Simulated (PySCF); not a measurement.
**CH2O (SMILES [CH2][O]): UM06-2X/STO-6G**

Aim: the energy change on altering one bond length of CH2O at UM06-2X/STO-6G, from 2 runs. Input form: a Python script.

Program for the calculation: PySCF 2.14.0.

8 further runs of the same task are left out: 8 set aside as unsound or not needed.

### Step 1. The system as given

CH2O: 4 atoms, total charge 0, spin state triplet. SMILES: `[CH2][O]`. Geometry: relaxed at GFN2-xTB.

Bond lengths: C1–O2 1.274 Å, C1–H3 1.103 Å, C1–H4 1.103 Å. Angles: O2–C1–H3 116.8°, O2–C1–H4 116.8°, H3–C1–H4 107.0°.

### Step 2. The energy at UM06-2X/STO-6G

Contents of job.py:

```python
# [CH2][O]
from pyscf import gto, dft

mol = gto.Mole()
mol.atom = [
    ('C', (0.053560, -0.032980, -0.216490)),
    ('O', (0.971140, 0.673500, 0.315200)),
    ('H', (-0.951980, 0.417180, -0.270270)),
    ('H', (-0.072720, -1.057700, 0.171560)),
]
mol.charge = 0
mol.verbose = 4
mol.max_memory = 1860
mol.basis = 'sto-6g'
mol.spin = 2
mol.build()

mf = dft.UKS(mol, xc='m06-2x')
mf.grids.level = 5
mf.conv_tol = 1e-10
mf.kernel()
if not mf.converged:
    mf = mf.newton().run(mf.mo_coeff, mf.mo_occ)

energy = mf.e_tot
print(f'total energy: {energy:.8f} hartree')
```

The run is started by

```sh
$ OMP_NUM_THREADS=1 python job.py
```

The log of the run:

```text
PySCF version 2.14.0

[INPUT] num. atoms = 4
[INPUT] num. electrons = 16
[INPUT] charge = 0
[INPUT] spin (= nelec alpha-beta = 2S) = 2
[INPUT] symmetry False subgroup None
[INPUT] Mole.unit = angstrom
[INPUT] Symbol           X                Y                Z      unit          X                Y                Z       unit  Magmom
[INPUT]  1 C      0.053560000000  -0.032980000000  -0.216490000000 AA    0.101213731232  -0.062323167588  -0.409106808707 Bohr   0.0
[INPUT]  2 O      0.971140000000   0.673500000000   0.315200000000 AA    1.835188628610   1.272730544895   0.595641674463 Bohr   0.0
[INPUT]  3 H     -0.951980000000   0.417180000000  -0.270270000000 AA   -1.798981476063   0.788355944646  -0.510736279686 Bohr   0.0
[INPUT]  4 H     -0.072720000000  -1.057700000000   0.171560000000 AA   -0.137420883778  -1.998763321952   0.324201413930 Bohr   0.0

nuclear repulsion = 30.1668439925572
number of shells = 8
number of NR pGTOs = 72
number of NR cGTOs = 12
basis = sto-6g
ecp = {}

******** <class 'pyscf.dft.uks.UKS'> ********
method = UKS
initial guess = minao
damping factor = 0
level_shift factor = 0
DIIS = <class 'pyscf.scf.diis.CDIIS'>
diis_start_cycle = 1
diis_space = 8
diis_damp = 0
SCF conv_tol = 1e-10
SCF conv_tol_grad = None
SCF max_cycles = 50
direct_scf = True
direct_scf_tol = 1e-13
number electrons alpha = 9  beta = 7
XC library pyscf.dft.libxc version 7.0.0
    S. Lehtola, C. Steigemann, M. J.T. Oliveira, and M. A.L. Marques.,  SoftwareX 7, 1–5 (2018)
XC functionals = m06-2x
    Y. Zhao and D. G. Truhlar.,  Theor. Chem. Acc. 120, 215 (2008)
    Y. Zhao and D. G. Truhlar.,  Theor. Chem. Acc. 120, 215 (2008)
radial grids:
    Treutler-Ahlrichs [JCP 102, 346 (1995); DOI:10.1063/1.469408] (M4) radial grids

becke partition: Becke, JCP 88, 2547 (1988); DOI:10.1063/1.454033
pruning grids: <function nwchem_prune>
grids dens level: 5
symmetrized grids: False
atomic radii adjust function: <function treutler_atomic_radii_adjust>
small_rho_cutoff = 0
Set gradient conv threshold to 1e-05
tot grids = 133040
init E= -114.073145512056
[... the frontier-level lines of each cycle are left out ...]


cycle= 1 E= -113.821860983576  delta_E= 0.251  |g|= 0.302  |ddm|= 1.87
cycle= 2 E= -113.833461252077  delta_E= -0.0116  |g|= 0.352  |ddm|= 0.762
cycle= 3 E= -113.908538944943  delta_E= -0.0751  |g|= 0.0401  |ddm|= 0.401
cycle= 4 E= -113.910999018675  delta_E= -0.00246  |g|= 0.0132  |ddm|= 0.0988
cycle= 5 E= -113.91143136226  delta_E= -0.000432  |g|= 0.00471  |ddm|= 0.0398
cycle= 6 E= -113.911501977829  delta_E= -7.06e-05  |g|= 0.0011  |ddm|= 0.0221
cycle= 7 E= -113.911503665018  delta_E= -1.69e-06  |g|= 0.000202  |ddm|= 0.003
cycle= 8 E= -113.911503785108  delta_E= -1.2e-07  |g|= 4.33e-05  |ddm|= 0.000958
cycle= 9 E= -113.911503787155  delta_E= -2.05e-09  |g|= 4.24e-06  |ddm|= 9.79e-05
cycle= 10 E= -113.911503787197  delta_E= -4.24e-11  |g|= 9.55e-07  |ddm|= 1.52e-05
Extra cycle  E= -113.911503787199  delta_E= -1.31e-12  |g|= 3.8e-07  |ddm|= 2.47e-06
converged SCF energy = -113.911503787199  <S^2> = 2.0008604  2S+1 = 3.0005736
total energy: -113.91150379 hartree
```

Run time: 4.2 s. Hardware: 1 thread of Arm Neoverse V1, shared host; peak memory 0.19 GiB.

### Step 3. The distorted shape, same level

Contents of mol.xyz:

```xyz
4

C      0.254649    -0.123004    -0.205735
O      1.172229     0.583476     0.325955
H     -0.951980     0.417180    -0.270270
H      0.128369    -1.147724     0.182315
```

Contents of job.py:

```python
from pyscf import gto, dft

system = gto.Mole()
system.atom = 'mol.xyz'
system.max_memory = 1860
system.spin = 2
system.basis = 'sto-6g'
system.verbose = 4
system.build()

calc0 = dft.UKS(system, xc='m06-2x')
calc0.conv_tol = 1e-10
calc0.grids.level = 5
calc0.kernel()
if not calc0.converged:
    calc0 = calc0.newton().run(calc0.mo_coeff, calc0.mo_occ)

e_final = calc0.e_tot
print('E(%s) = %.9f' % ('M06-2X', e_final))
```

The run is started by

```sh
$ OMP_NUM_THREADS=1 python job.py
```

The log of the run:

```text
PySCF version 2.14.0

[INPUT] num. atoms = 4
[INPUT] num. electrons = 16
[INPUT] charge = 0
[INPUT] spin (= nelec alpha-beta = 2S) = 2
[INPUT] symmetry False subgroup None
[INPUT] Mole.unit = angstrom
[INPUT] Symbol           X                Y                Z      unit          X                Y                Z       unit  Magmom
[INPUT]  1 C      0.254649000000  -0.123004000000  -0.205735000000 AA    0.481216867894  -0.232443872226  -0.388782804237 Bohr   0.0
[INPUT]  2 O      1.172229000000   0.583476000000   0.325955000000 AA    2.215191765273   1.102609840257   0.615965678933 Bohr   0.0
[INPUT]  3 H     -0.951980000000   0.417180000000  -0.270270000000 AA   -1.798981476063   0.788355944646  -0.510736279686 Bohr   0.0
[INPUT]  4 H      0.128369000000  -1.147724000000   0.182315000000 AA    0.242582252884  -2.168884026590   0.344525418400 Bohr   0.0

nuclear repulsion = 29.4837570396939
number of shells = 8
number of NR pGTOs = 72
number of NR cGTOs = 12
basis = sto-6g
ecp = {}

[... 35 lines left out ...]
WARN: HOMO -0.0371947167593693 >= LUMO -0.243895782462826
[... 54 lines left out ...]
converged SCF energy = -113.888225783118  <S^2> = 2.0022618  2S+1 = 3.0015075
E(M06-2X) = -113.888225783
```

It took 5.1 s on 1 thread of Arm Neoverse V1, shared host; peak memory 0.19 GiB.

### Step 4. Summary of results

Level: UM06-2X/STO-6G.

| quantity | value |
| --- | --- |
| first shape: total energy | -113.91150 Eh |
| first shape: dipole moment | 0.89 D |
| first shape: HOMO energy (highest over α and β) | -4.23 eV |
| first shape: LUMO energy (lowest over α and β) | 0.50 eV |
| first shape: ⟨S²⟩ | 2.001 |
| distorted shape: total energy | -113.88823 Eh |
| distorted shape: dipole moment | 0.96 D |
| distorted shape: HOMO energy (highest over α and β) | -4.11 eV |
| distorted shape: LUMO energy (lowest over α and β) | 0.26 eV |
| distorted shape: ⟨S²⟩ | 2.002 |
| energy change with the C1–H3 bond stretched from 1.103 to 1.324 Å | 0.633 eV |

**Reading.** With the C1–H3 bond stretched from 1.103 to 1.324 Å the energy rises by 0.63 eV (61.1 kJ/mol). The first shape isn't relaxed at this level, so the change isn't measured from a minimum. The minimal basis adds a large error of its own. Mulliken charges (first shape) run from -0.13 on C1 to +0.09 on H3; they depend strongly on the basis.
